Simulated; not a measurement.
**AlH4 (doublet): B3LYP, r2SCANh, wB97M-V over a scan of the distance Al1–H4 along a hydrogen transfer, cc-pVDZ**

Aim: run AlH4 (doublet) with these functionals over a scan of the distance Al1–H4 along a hydrogen transfer, and hold them against the top wave-function level at the same points.

The runs use an electronic-structure code, Gaussian basis; cc-pVDZ, all electrons in the functionals.

The runs, in order: B3LYP, r2SCANh, wB97M-V, at 1.475 Å; 1.586 Å; 1.685 Å; 1.784 Å; 1.883 Å; 1.982 Å; 2.081 Å; 2.180 Å; 2.279 Å.

8 further runs of the same task are left out: 8 for a known fault of the program.

## (1) The system

The geometry derives from fragments relaxed apart (PBE0/def2-TZVP) and kept rigid, so it is no stationary point. A hydrogen atom is moved between rigid fragments.

5 atoms, charge 0, spin multiplicity 2.

Atoms are counted from 1 here; the program's logs count them from 0.

Bond lengths: Al1–H2 1.586 Å, Al1–H3 1.586 Å, Al1–H4 1.586 Å. Angles: H2–Al1–H3 120.0°, H2–Al1–H4 120.0°, H3–Al1–H4 120.0°.

No dispersion term is added; wB97M-V holds VV10 nonlocal correlation. B3LYP takes the VWN-RPA correlation.

The geometry shown and the zero of energy belong to the point 1.586 Å. The yardstick, FCI, and other wave-function levels (R restricted, U unrestricted, valence and pair active spaces) come from earlier runs.

## (2) B3LYP, 1.475 Å

Input file in.yaml:

```yaml
crystal:
  periodic: [false, false, false]
  atoms:
    - {symbol: Al, position_ang: [-0.094678, 0.000000, 0.000000]}
    - {symbol: H, position_ang: [-0.887602, 1.373384, 0.000000]}
    - {symbol: H, position_ang: [-0.887602, -1.373384, 0.000000]}
    - {symbol: H, position_ang: [1.380322, 0.000000, 0.000000]}
    - {symbol: H, position_ang: [2.929322, 0.000000, 0.000000]}
basis:
  gaussian: {orbitals: cc-pVDZ}
magnetization: {spin_polarized: true, initial_magnetization: 1}
hamiltonian: {xc: {name: B3LYP}}
```

Run with:

```
$ dft run in.yaml --threads 1 --pin off --events-out ev --progress --plain --max-ram 2816MiB --backend cpu
```

Output, shortened:

```text
Functional definition: B3LYP
  name "B3LYP"
  cite "Stephens, Devlin, Chabalowski & Frisch, J. Phys. Chem. 98, 11623 (1994) doi:10.1021/j100096a001"
  cite "Becke, Phys. Rev. A 38, 3098 (1988) doi:10.1103/PhysRevA.38.3098"
  cite "Lee, Yang & Parr, Phys. Rev. B 37, 785 (1988) doi:10.1103/PhysRevB.37.785"
  cite "Vosko, Wilk & Nusair, Can. J. Phys. 58, 1200 (1980) doi:10.1139/p80-159"
[...]
353 factors; integrals over basis functions are off by at most 1.1e-3 eV
[...]
mean field -6658.96635689 eV, -244.7125000061 hartree, gradient 8.3e-5 eV, S^2 0.752179; 0 other end points of the search recorded, 0 dependent functions left out
reference -6658.96660945 eV, -244.7125092877 hartree; 9, 8 occupied and 29, 30 virtual orbitals, 353 factors
Total energy: -6658.96660945 eV, -244.7125092877 hartree
```

It took 0.73 s on 1 thread of AMD EPYC 7R13, shared host.

From the report: ⟨S²⟩ of the determinant 0.752 (pure doublet: 0.75).

## (3) B3LYP, 1.586 Å

Input file in.yaml:

```yaml
crystal:
  periodic: [false, false, false]
  atoms:
    - {symbol: Al, position_ang: [-0.098281, 0.000000, 0.000000]}
    - {symbol: H, position_ang: [-0.891205, 1.373384, 0.000000]}
    - {symbol: H, position_ang: [-0.891204, -1.373384, 0.000000]}
    - {symbol: H, position_ang: [1.487567, 0.000000, 0.000000]}
    - {symbol: H, position_ang: [2.925719, 0.000000, 0.000000]}
basis:
  gaussian: {orbitals: cc-pVDZ}
magnetization: {spin_polarized: true, initial_magnetization: 1}
hamiltonian: {xc: {name: B3LYP}}
```

Launched as before.

Output, shortened:

```text
Functional definition: B3LYP
  name "B3LYP"
  cite "Stephens, Devlin, Chabalowski & Frisch, J. Phys. Chem. 98, 11623 (1994) doi:10.1021/j100096a001"
  cite "Becke, Phys. Rev. A 38, 3098 (1988) doi:10.1103/PhysRevA.38.3098"
  cite "Lee, Yang & Parr, Phys. Rev. B 37, 785 (1988) doi:10.1103/PhysRevB.37.785"
  cite "Vosko, Wilk & Nusair, Can. J. Phys. 58, 1200 (1980) doi:10.1139/p80-159"
[...]
355 factors; integrals over basis functions are off by at most 1.0e-3 eV
[...]
mean field -6659.11925369 eV, -244.7181188601 hartree, gradient 1.6e-5 eV, S^2 0.753555; 0 other end points of the search recorded, 0 dependent functions left out
reference -6659.11950623 eV, -244.7181281407 hartree; 9, 8 occupied and 29, 30 virtual orbitals, 355 factors
Total energy: -6659.11950623 eV, -244.7181281407 hartree
```

Run time: 0.95 s. Hardware: 1 thread of AMD EPYC 7R13, shared host.

From the report: ⟨S²⟩ of the determinant 0.754 (pure doublet: 0.75).

## (4) B3LYP, 1.685 Å

Input file in.yaml:

```yaml
crystal:
  periodic: [false, false, false]
  atoms:
    - {symbol: Al, position_ang: [-0.101503, 0.000000, 0.000000]}
    - {symbol: H, position_ang: [-0.894427, 1.373384, 0.000000]}
    - {symbol: H, position_ang: [-0.894427, -1.373384, 0.000000]}
    - {symbol: H, position_ang: [1.583497, 0.000000, 0.000000]}
    - {symbol: H, position_ang: [2.922497, 0.000000, 0.000000]}
basis:
  gaussian: {orbitals: cc-pVDZ}
magnetization: {spin_polarized: true, initial_magnetization: 1}
hamiltonian: {xc: {name: B3LYP}}
```

Same command.

Output, shortened:

```text
Functional definition: B3LYP
  name "B3LYP"
  cite "Stephens, Devlin, Chabalowski & Frisch, J. Phys. Chem. 98, 11623 (1994) doi:10.1021/j100096a001"
  cite "Becke, Phys. Rev. A 38, 3098 (1988) doi:10.1103/PhysRevA.38.3098"
  cite "Lee, Yang & Parr, Phys. Rev. B 37, 785 (1988) doi:10.1103/PhysRevB.37.785"
  cite "Vosko, Wilk & Nusair, Can. J. Phys. 58, 1200 (1980) doi:10.1139/p80-159"
[...]
354 factors; integrals over basis functions are off by at most 1.7e-3 eV
[...]
mean field -6659.16418667 eV, -244.7197701166 hartree, gradient 2.4e-5 eV, S^2 0.755586; 0 other end points of the search recorded, 0 dependent functions left out
reference -6659.16443919 eV, -244.7197793966 hartree; 9, 8 occupied and 29, 30 virtual orbitals, 354 factors
Total energy: -6659.16443919 eV, -244.7197793966 hartree
```

Wall time 1.1 s (1 thread of AMD EPYC 7R13, shared host).

From the report: ⟨S²⟩ of the determinant 0.756 (pure doublet: 0.75).

From 1.586 Å: -1.0 kcal/mol.

## (5) B3LYP, 1.784 Å

Input file in.yaml:

```yaml
crystal:
  periodic: [false, false, false]
  atoms:
    - {symbol: Al, position_ang: [-0.104721, 0.000000, 0.000000]}
    - {symbol: H, position_ang: [-0.897645, 1.373384, 0.000000]}
    - {symbol: H, position_ang: [-0.897644, -1.373384, 0.000000]}
    - {symbol: H, position_ang: [1.679279, 0.000000, 0.000000]}
    - {symbol: H, position_ang: [2.919279, 0.000000, 0.000000]}
basis:
  gaussian: {orbitals: cc-pVDZ}
magnetization: {spin_polarized: true, initial_magnetization: 1}
hamiltonian: {xc: {name: B3LYP}}
```

Same command.

Output, shortened:

```text
Functional definition: B3LYP
  name "B3LYP"
  cite "Stephens, Devlin, Chabalowski & Frisch, J. Phys. Chem. 98, 11623 (1994) doi:10.1021/j100096a001"
  cite "Becke, Phys. Rev. A 38, 3098 (1988) doi:10.1103/PhysRevA.38.3098"
  cite "Lee, Yang & Parr, Phys. Rev. B 37, 785 (1988) doi:10.1103/PhysRevB.37.785"
  cite "Vosko, Wilk & Nusair, Can. J. Phys. 58, 1200 (1980) doi:10.1139/p80-159"
[...]
354 factors; integrals over basis functions are off by at most 1.1e-3 eV
[...]
mean field -6659.19261443 eV, -244.7208148175 hartree, gradient 2.9e-5 eV, S^2 0.758072; 0 other end points of the search recorded, 0 dependent functions left out
reference -6659.19286656 eV, -244.7208240831 hartree; 9, 8 occupied and 29, 30 virtual orbitals, 354 factors
Total energy: -6659.19286656 eV, -244.7208240831 hartree
```

Run time: 0.86 s. Hardware: 1 thread of AMD EPYC 7R13, shared host.

From the report: ⟨S²⟩ of the determinant 0.758 (pure doublet: 0.75).

From 1.586 Å: -1.7 kcal/mol.

## (6) B3LYP, 1.883 Å

Input file in.yaml:

```yaml
crystal:
  periodic: [false, false, false]
  atoms:
    - {symbol: Al, position_ang: [-0.107938, 0.000000, 0.000000]}
    - {symbol: H, position_ang: [-0.900862, 1.373384, 0.000000]}
    - {symbol: H, position_ang: [-0.900862, -1.373384, 0.000000]}
    - {symbol: H, position_ang: [1.775062, 0.000000, 0.000000]}
    - {symbol: H, position_ang: [2.916062, 0.000000, 0.000000]}
basis:
  gaussian: {orbitals: cc-pVDZ}
magnetization: {spin_polarized: true, initial_magnetization: 1}
hamiltonian: {xc: {name: B3LYP}}
```

Same command.

Output, shortened:

```text
Functional definition: B3LYP
  name "B3LYP"
  cite "Stephens, Devlin, Chabalowski & Frisch, J. Phys. Chem. 98, 11623 (1994) doi:10.1021/j100096a001"
  cite "Becke, Phys. Rev. A 38, 3098 (1988) doi:10.1103/PhysRevA.38.3098"
  cite "Lee, Yang & Parr, Phys. Rev. B 37, 785 (1988) doi:10.1103/PhysRevB.37.785"
  cite "Vosko, Wilk & Nusair, Can. J. Phys. 58, 1200 (1980) doi:10.1139/p80-159"
[...]
354 factors; integrals over basis functions are off by at most 1.0e-3 eV
[...]
mean field -6659.26081168 eV, -244.7233210202 hartree, gradient 5.7e-6 eV, S^2 0.759573; 0 other end points of the search recorded, 0 dependent functions left out
reference -6659.26106224 eV, -244.7233302282 hartree; 9, 8 occupied and 29, 30 virtual orbitals, 354 factors
Total energy: -6659.26106224 eV, -244.7233302282 hartree
```

Run time: 1.1 s. Hardware: 1 thread of AMD EPYC 7R13, shared host.

From the report: ⟨S²⟩ of the determinant 0.760 (pure doublet: 0.75).

From 1.586 Å: -3.3 kcal/mol.

## (7) B3LYP, 1.982 Å

Input file in.yaml:

```yaml
crystal:
  periodic: [false, false, false]
  atoms:
    - {symbol: Al, position_ang: [-0.111156, 0.000000, 0.000000]}
    - {symbol: H, position_ang: [-0.904080, 1.373384, 0.000000]}
    - {symbol: H, position_ang: [-0.904079, -1.373384, 0.000000]}
    - {symbol: H, position_ang: [1.870844, 0.000000, 0.000000]}
    - {symbol: H, position_ang: [2.912844, 0.000000, 0.000000]}
basis:
  gaussian: {orbitals: cc-pVDZ}
magnetization: {spin_polarized: true, initial_magnetization: 1}
hamiltonian: {xc: {name: B3LYP}}
```

Launched as before.

Output, shortened:

```text
Functional definition: B3LYP
  name "B3LYP"
  cite "Stephens, Devlin, Chabalowski & Frisch, J. Phys. Chem. 98, 11623 (1994) doi:10.1021/j100096a001"
  cite "Becke, Phys. Rev. A 38, 3098 (1988) doi:10.1103/PhysRevA.38.3098"
  cite "Lee, Yang & Parr, Phys. Rev. B 37, 785 (1988) doi:10.1103/PhysRevB.37.785"
  cite "Vosko, Wilk & Nusair, Can. J. Phys. 58, 1200 (1980) doi:10.1139/p80-159"
[...]
352 factors; integrals over basis functions are off by at most 1.2e-3 eV
[...]
mean field -6659.39985266 eV, -244.7284306820 hartree, gradient 2.7e-5 eV, S^2 0.758594; 1 other end points of the search recorded, 0 dependent functions left out
reference -6659.40009963 eV, -244.7284397577 hartree; 9, 8 occupied and 29, 30 virtual orbitals, 352 factors
Total energy: -6659.40009963 eV, -244.7284397577 hartree
```

Run time: 0.79 s. Hardware: 1 thread of AMD EPYC 7R13, shared host.

From the report: ⟨S²⟩ of the determinant 0.759 (pure doublet: 0.75).

From 1.586 Å: -6.5 kcal/mol.

## (8) B3LYP, 2.081 Å

Input file in.yaml:

```yaml
crystal:
  periodic: [false, false, false]
  atoms:
    - {symbol: Al, position_ang: [-0.114373, 0.000000, 0.000000]}
    - {symbol: H, position_ang: [-0.907297, 1.373384, 0.000000]}
    - {symbol: H, position_ang: [-0.907297, -1.373384, 0.000000]}
    - {symbol: H, position_ang: [1.966627, 0.000000, 0.000000]}
    - {symbol: H, position_ang: [2.909627, 0.000000, 0.000000]}
basis:
  gaussian: {orbitals: cc-pVDZ}
magnetization: {spin_polarized: true, initial_magnetization: 1}
hamiltonian: {xc: {name: B3LYP}}
```

The command is unchanged.

Output, shortened:

```text
Functional definition: B3LYP
  name "B3LYP"
  cite "Stephens, Devlin, Chabalowski & Frisch, J. Phys. Chem. 98, 11623 (1994) doi:10.1021/j100096a001"
  cite "Becke, Phys. Rev. A 38, 3098 (1988) doi:10.1103/PhysRevA.38.3098"
  cite "Lee, Yang & Parr, Phys. Rev. B 37, 785 (1988) doi:10.1103/PhysRevB.37.785"
  cite "Vosko, Wilk & Nusair, Can. J. Phys. 58, 1200 (1980) doi:10.1139/p80-159"
[...]
352 factors; integrals over basis functions are off by at most 1.2e-3 eV
[...]
mean field -6659.59555009 eV, -244.7356224297 hartree, gradient 2.6e-5 eV, S^2 0.755935; 1 other end points of the search recorded, 0 dependent functions left out
reference -6659.59579145 eV, -244.7356312998 hartree; 9, 8 occupied and 29, 30 virtual orbitals, 352 factors
Total energy: -6659.59579145 eV, -244.7356312998 hartree
```

Run time: 0.76 s. Hardware: 1 thread of AMD EPYC 7R13, shared host.

From the report: ⟨S²⟩ of the determinant 0.756 (pure doublet: 0.75).

From 1.586 Å: -11.0 kcal/mol.

## (9) B3LYP, 2.180 Å

Input file in.yaml:

```yaml
crystal:
  periodic: [false, false, false]
  atoms:
    - {symbol: Al, position_ang: [-0.117591, 0.000000, 0.000000]}
    - {symbol: H, position_ang: [-0.910515, 1.373384, 0.000000]}
    - {symbol: H, position_ang: [-0.910514, -1.373384, 0.000000]}
    - {symbol: H, position_ang: [2.062409, 0.000000, 0.000000]}
    - {symbol: H, position_ang: [2.906409, 0.000000, 0.000000]}
basis:
  gaussian: {orbitals: cc-pVDZ}
magnetization: {spin_polarized: true, initial_magnetization: 1}
hamiltonian: {xc: {name: B3LYP}}
```

The command is unchanged.

Output, shortened:

```text
Functional definition: B3LYP
  name "B3LYP"
  cite "Stephens, Devlin, Chabalowski & Frisch, J. Phys. Chem. 98, 11623 (1994) doi:10.1021/j100096a001"
  cite "Becke, Phys. Rev. A 38, 3098 (1988) doi:10.1103/PhysRevA.38.3098"
  cite "Lee, Yang & Parr, Phys. Rev. B 37, 785 (1988) doi:10.1103/PhysRevB.37.785"
  cite "Vosko, Wilk & Nusair, Can. J. Phys. 58, 1200 (1980) doi:10.1139/p80-159"
[...]
352 factors; integrals over basis functions are off by at most 1.1e-3 eV
[...]
mean field -6659.77796914 eV, -244.7423262063 hartree, gradient 6.8e-5 eV, S^2 0.753616; 1 other end points of the search recorded, 0 dependent functions left out
reference -6659.77820465 eV, -244.7423348611 hartree; 9, 8 occupied and 29, 30 virtual orbitals, 352 factors
Total energy: -6659.77820465 eV, -244.7423348611 hartree
```

Wall time 0.75 s (1 thread of AMD EPYC 7R13, shared host).

From the report: ⟨S²⟩ of the determinant 0.754 (pure doublet: 0.75).

From 1.586 Å: -15.2 kcal/mol.

## (10) B3LYP, 2.279 Å

Input file in.yaml:

```yaml
crystal:
  periodic: [false, false, false]
  atoms:
    - {symbol: Al, position_ang: [-0.120808, 0.000000, 0.000000]}
    - {symbol: H, position_ang: [-0.913732, 1.373384, 0.000000]}
    - {symbol: H, position_ang: [-0.913732, -1.373384, 0.000000]}
    - {symbol: H, position_ang: [2.158192, 0.000000, 0.000000]}
    - {symbol: H, position_ang: [2.903192, 0.000000, 0.000000]}
basis:
  gaussian: {orbitals: cc-pVDZ}
magnetization: {spin_polarized: true, initial_magnetization: 1}
hamiltonian: {xc: {name: B3LYP}}
```

The command is unchanged.

Output, shortened:

```text
Functional definition: B3LYP
  name "B3LYP"
  cite "Stephens, Devlin, Chabalowski & Frisch, J. Phys. Chem. 98, 11623 (1994) doi:10.1021/j100096a001"
  cite "Becke, Phys. Rev. A 38, 3098 (1988) doi:10.1103/PhysRevA.38.3098"
  cite "Lee, Yang & Parr, Phys. Rev. B 37, 785 (1988) doi:10.1103/PhysRevB.37.785"
  cite "Vosko, Wilk & Nusair, Can. J. Phys. 58, 1200 (1980) doi:10.1139/p80-159"
[...]
350 factors; integrals over basis functions are off by at most 1.3e-3 eV
[...]
mean field -6659.81865489 eV, -244.7438213800 hartree, gradient 3.2e-5 eV, S^2 0.752357; 1 other end points of the search recorded, 0 dependent functions left out
reference -6659.81888609 eV, -244.7438298765 hartree; 9, 8 occupied and 29, 30 virtual orbitals, 350 factors
Total energy: -6659.81888609 eV, -244.7438298765 hartree
```

It took 0.7 s on 1 thread of AMD EPYC 7R13, shared host.

From the report: ⟨S²⟩ of the determinant 0.752 (pure doublet: 0.75).

From 1.586 Å: -16.1 kcal/mol.

## (11) r2SCANh, 1.475 Å

Input file in.yaml:

```yaml
crystal:
  periodic: [false, false, false]
  atoms:
    - {symbol: Al, position_ang: [-0.094678, 0.000000, 0.000000]}
    - {symbol: H, position_ang: [-0.887602, 1.373384, 0.000000]}
    - {symbol: H, position_ang: [-0.887602, -1.373384, 0.000000]}
    - {symbol: H, position_ang: [1.380322, 0.000000, 0.000000]}
    - {symbol: H, position_ang: [2.929322, 0.000000, 0.000000]}
basis:
  gaussian: {orbitals: cc-pVDZ}
magnetization: {spin_polarized: true, initial_magnetization: 1}
hamiltonian: {xc: {name: r2SCANh}}
```

Same command.

Output, shortened:

```text
Functional definition: r2SCANh
  name "r2SCANh"
  cite "Bursch, Neugebauer, Ehlert & Grimme, J. Chem. Phys. 156, 134105 (2022) doi:10.1063/5.0086040"
  cite "Furness, Kaplan, Ning, Perdew & Sun, J. Phys. Chem. Lett. 11, 8208 (2020) doi:10.1021/acs.jpclett.0c02405"
  cite "Furness, Kaplan, Ning, Perdew & Sun, J. Phys. Chem. Lett. 11, 9248 (2020) doi:10.1021/acs.jpclett.0c03077"
  parent r2scan
[...]
353 factors; integrals over basis functions are off by at most 1.1e-3 eV
[...]
mean field -6657.24417835 eV, -244.6492111121 hartree, gradient 2.3e-5 eV, S^2 0.753240; 0 other end points of the search recorded, 0 dependent functions left out
reference -6657.24419216 eV, -244.6492116197 hartree; 9, 8 occupied and 29, 30 virtual orbitals, 353 factors
Total energy: -6657.24419216 eV, -244.6492116197 hartree
```

It took 1.6 s on 1 thread of AMD EPYC 7R13, shared host.

From the report: ⟨S²⟩ of the determinant 0.753 (pure doublet: 0.75).

## (12) r2SCANh, 1.586 Å

Input file in.yaml:

```yaml
crystal:
  periodic: [false, false, false]
  atoms:
    - {symbol: Al, position_ang: [-0.098281, 0.000000, 0.000000]}
    - {symbol: H, position_ang: [-0.891205, 1.373384, 0.000000]}
    - {symbol: H, position_ang: [-0.891204, -1.373384, 0.000000]}
    - {symbol: H, position_ang: [1.487567, 0.000000, 0.000000]}
    - {symbol: H, position_ang: [2.925719, 0.000000, 0.000000]}
basis:
  gaussian: {orbitals: cc-pVDZ}
magnetization: {spin_polarized: true, initial_magnetization: 1}
hamiltonian: {xc: {name: r2SCANh}}
```

Launched as before.

Output, shortened:

```text
Functional definition: r2SCANh
  name "r2SCANh"
  cite "Bursch, Neugebauer, Ehlert & Grimme, J. Chem. Phys. 156, 134105 (2022) doi:10.1063/5.0086040"
  cite "Furness, Kaplan, Ning, Perdew & Sun, J. Phys. Chem. Lett. 11, 8208 (2020) doi:10.1021/acs.jpclett.0c02405"
  cite "Furness, Kaplan, Ning, Perdew & Sun, J. Phys. Chem. Lett. 11, 9248 (2020) doi:10.1021/acs.jpclett.0c03077"
  parent r2scan
[...]
355 factors; integrals over basis functions are off by at most 1.0e-3 eV
[...]
mean field -6657.40232341 eV, -244.6550228359 hartree, gradient 2.9e-5 eV, S^2 0.755452; 0 other end points of the search recorded, 0 dependent functions left out
reference -6657.40233719 eV, -244.6550233425 hartree; 9, 8 occupied and 29, 30 virtual orbitals, 355 factors
Total energy: -6657.40233719 eV, -244.6550233425 hartree
```

It took 1.2 s on 1 thread of AMD EPYC 7R13, shared host.

From the report: ⟨S²⟩ of the determinant 0.755 (pure doublet: 0.75).

## (13) r2SCANh, 1.685 Å

Input file in.yaml:

```yaml
crystal:
  periodic: [false, false, false]
  atoms:
    - {symbol: Al, position_ang: [-0.101503, 0.000000, 0.000000]}
    - {symbol: H, position_ang: [-0.894427, 1.373384, 0.000000]}
    - {symbol: H, position_ang: [-0.894427, -1.373384, 0.000000]}
    - {symbol: H, position_ang: [1.583497, 0.000000, 0.000000]}
    - {symbol: H, position_ang: [2.922497, 0.000000, 0.000000]}
basis:
  gaussian: {orbitals: cc-pVDZ}
magnetization: {spin_polarized: true, initial_magnetization: 1}
hamiltonian: {xc: {name: r2SCANh}}
```

The command is unchanged.

Output, shortened:

```text
Functional definition: r2SCANh
  name "r2SCANh"
  cite "Bursch, Neugebauer, Ehlert & Grimme, J. Chem. Phys. 156, 134105 (2022) doi:10.1063/5.0086040"
  cite "Furness, Kaplan, Ning, Perdew & Sun, J. Phys. Chem. Lett. 11, 8208 (2020) doi:10.1021/acs.jpclett.0c02405"
  cite "Furness, Kaplan, Ning, Perdew & Sun, J. Phys. Chem. Lett. 11, 9248 (2020) doi:10.1021/acs.jpclett.0c03077"
  parent r2scan
[...]
354 factors; integrals over basis functions are off by at most 1.7e-3 eV
[...]
mean field -6657.44439203 eV, -244.6565688293 hartree, gradient 4.8e-5 eV, S^2 0.758828; 0 other end points of the search recorded, 0 dependent functions left out
reference -6657.44440583 eV, -244.6565693364 hartree; 9, 8 occupied and 29, 30 virtual orbitals, 354 factors
Total energy: -6657.44440583 eV, -244.6565693364 hartree
```

Run time: 1.8 s. Hardware: 1 thread of AMD EPYC 7R13, shared host.

From the report: ⟨S²⟩ of the determinant 0.759 (pure doublet: 0.75).

From 1.586 Å: -1.0 kcal/mol.

## (14) r2SCANh, 1.784 Å

Input file in.yaml:

```yaml
crystal:
  periodic: [false, false, false]
  atoms:
    - {symbol: Al, position_ang: [-0.104721, 0.000000, 0.000000]}
    - {symbol: H, position_ang: [-0.897645, 1.373384, 0.000000]}
    - {symbol: H, position_ang: [-0.897644, -1.373384, 0.000000]}
    - {symbol: H, position_ang: [1.679279, 0.000000, 0.000000]}
    - {symbol: H, position_ang: [2.919279, 0.000000, 0.000000]}
basis:
  gaussian: {orbitals: cc-pVDZ}
magnetization: {spin_polarized: true, initial_magnetization: 1}
hamiltonian: {xc: {name: r2SCANh}}
```

Launched as before.

Output, shortened:

```text
Functional definition: r2SCANh
  name "r2SCANh"
  cite "Bursch, Neugebauer, Ehlert & Grimme, J. Chem. Phys. 156, 134105 (2022) doi:10.1063/5.0086040"
  cite "Furness, Kaplan, Ning, Perdew & Sun, J. Phys. Chem. Lett. 11, 8208 (2020) doi:10.1021/acs.jpclett.0c02405"
  cite "Furness, Kaplan, Ning, Perdew & Sun, J. Phys. Chem. Lett. 11, 9248 (2020) doi:10.1021/acs.jpclett.0c03077"
  parent r2scan
[...]
354 factors; integrals over basis functions are off by at most 1.1e-3 eV
[...]
mean field -6657.46476466 eV, -244.6573175094 hartree, gradient 7.1e-5 eV, S^2 0.763212; 0 other end points of the search recorded, 0 dependent functions left out
reference -6657.46477852 eV, -244.6573180191 hartree; 9, 8 occupied and 29, 30 virtual orbitals, 354 factors
Total energy: -6657.46477852 eV, -244.6573180191 hartree
```

Wall time 1.2 s (1 thread of AMD EPYC 7R13, shared host).

From the report: ⟨S²⟩ of the determinant 0.763 (pure doublet: 0.75).

From 1.586 Å: -1.4 kcal/mol.

(Part 1 of 3 ends here.)
